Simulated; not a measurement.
**SiF2+ (quartet): inputs that go wrong**

3 inputs are run for SiF2+ (quartet) as typed; the log has to tell whether the result can be used and what must change.

The runs use an electronic-structure code, Gaussian basis; the settings change from run to run.

37 further runs of the same task are left out: 9 for a known fault of the program, 11 that didn't finish, 17 set aside as unsound or not needed. Runs told in other sessions of the task aren't counted.

### Step 1. The system

The geometry is a PBE0/def2-TZVP stationary point (not a proven minimum) of the parent state, kept for this charge and spin.

3 atoms, charge 1, spin multiplicity 4.

Atoms are counted from 1 here; the program's logs count them from 0.

Bond lengths: F1–Si2 1.598 Å, Si2–F3 1.598 Å. Angles: F1–Si2–F3 113.7°.

As a file:

```xyz
3

F     0.00000   -0.37128    1.33751
Si    0.00000    0.50230    0.00000
F     0.00000   -0.37128   -1.33751
```

### Step 2. Attempt 1

The input, in.yaml:

```yaml
crystal:
  periodic: [false, false, false]
  atoms:
    - {symbol: F, position_ang: [0.000000, -0.371280, 1.337507]}
    - {symbol: Si, position_ang: [0.000000, 0.502304, 0.000000]}
    - {symbol: F, position_ang: [0.000000, -0.371280, -1.337507]}
basis:
  gaussian: {orbitals: "6-31++G**"}
total_charge: 1
magnetization: {spin_polarized: false, initial_magnetization: 3}
correlation: {active_space: {ras: {orbitals: [7, 3, 44], electrons: 17, max_holes: 2, max_particles: 2}, fixed_orbitals: true}}
accuracy: high
scf: {max_iter: 3}
```

Run with:

```
> dft run in.yaml --threads 1 --pin off --events-out ev --progress --plain --max-ram 2393MiB
```

Output:

```text
Error: invalid value for `basis.gaussian`: such a run doesn't read scf.max_iter; remove what it names
```

It took 0.03 s on 1 thread of Arm Neoverse V1, shared host.

Diagnosis: The run was refused. The input holds a key that the program doesn't read here. Fix: remove it or spell it as the reference does.

### Step 3. Attempt 2

The input, in.yaml:

```yaml
crystal:
  periodic: [false, false, false]
  atoms:
    - {symbol: F, position_ang: [0.000000, -0.371280, 1.337507]}
    - {symbol: Si, position_ang: [0.000000, 0.502304, 0.000000]}
    - {symbol: F, position_ang: [0.000000, -0.371280, -1.337507]}
basis:
  gaussian: {orbitals: 6-31G}
total_charge: 1
magnetization: {spin_polarized: false, initial_magnetization: 3}
hamiltonian: {pseudopotentials: {relativity: scalar}}
correlation: {method: ccsd_t, frozen_orbitals: {F: 20}}
```

Launched as before.

Output:

```text
Functional definition: HF
  name "HF"
  cite "Fock, Z. Phys. 61, 126 (1930) doi:10.1007/BF01340294"
  parent pbe
  exchange = exact_x
  correlation = 0
Error: "frozen_orbitals" has no count for Si
```

It took 0.03 s on 1 thread of Arm Neoverse V1, shared host.

What is wrong: The run was refused. The frozen-orbital counts are incomplete or too large. To mend it, leave frozen_orbitals out, or give each element a count that its core has.

### Step 4. Attempt 3

The input, in.yaml:

```yaml
crystal:
  periodic: [false, false, false]
  atoms:
    - {symbol: F, position_ang: [0.000000, -0.371280, 1.337507]}
    - {symbol: Si, position_ang: [0.000000, 0.502304, 0.000000]}
    - {symbol: F, position_ang: [0.000000, -0.371280, -1.337507]}
basis:
  gaussian: {orbitals: cc-pVDZ}
total_charge: 1
magnetization: {spin_polarized: false, initial_magnetization: 3}
correlation: {active_space: {window: {electrons: 5, orbitals: 5}, places: [1, 2]}}
accuracy: high
```

Launched as before.

Output:

```text
Error: invalid value for `correlation.active_space`: name one of window, places and ras
```

It took 0.03 s on 1 thread of Arm Neoverse V1, shared host.

Diagnosis: The run was refused. The active space is defined twice. To mend it, keep one definition.

### Step 5. How the runs ended

| attempt | level | ended | cause | time |
| --- | --- | --- | --- | --- |
| 1 | CISD/6-31++G** | refused | the input holds a key that the program doesn't read here | 0.03 s |
| 2 | CCSD(T) on ROHF/6-31G | refused | the frozen-orbital counts are incomplete or too large | 0.03 s |
| 3 | CASSCF(5,5)/cc-pVDZ | refused | the active space is defined twice | 0.03 s |

3 refused.
